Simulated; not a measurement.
Chalcopyrite AgGaS2 was calculated with LDA (plane waves, PAW).

Numerical settings: plane-wave cutoff 520 eV, 8×8×8 k mesh, Fermi–Dirac smearing 0.01 eV, no spin polarisation, scalar-relativistic PAW data made under PBE.

Cell (measured lattice):

```
CELL_PARAMETERS angstrom
     -2.87870     2.87870     5.15200
      2.87870    -2.87870     5.15200
      2.87870     2.87870    -5.15200
ATOMIC_POSITIONS crystal
  Ga 0.50000 0.50000 0.00000
  Ga 0.25000 0.75000 0.50000
  Ag 0.00000 0.00000 0.00000
  Ag 0.75000 0.25000 0.50000
  S  0.87500 0.84183 0.46683
  S  0.15817 0.62500 0.03317
  S  0.37500 0.40817 0.53317
  S  0.59183 0.12500 0.96683
```

Q: Predict the band gap.

A: 
- band gap = 0.78 eV

Measured, for comparison: band gap 2.73 eV (temperature not stated, not corrected to a static lattice, direct or pseudo-direct at Γ; as tabulated in Ghosh et al. (2024), arXiv:2401.16805).

Note: cell and atoms aren't relaxed at this level (largest force component 0.04 eV/Å, pressure -3.8 GPa).

Spin–orbit coupling is not included.

The computed numbers hold no vibrational or temperature effects.

It cost about 2.2 core-minutes (a rough figure) of CPU time.
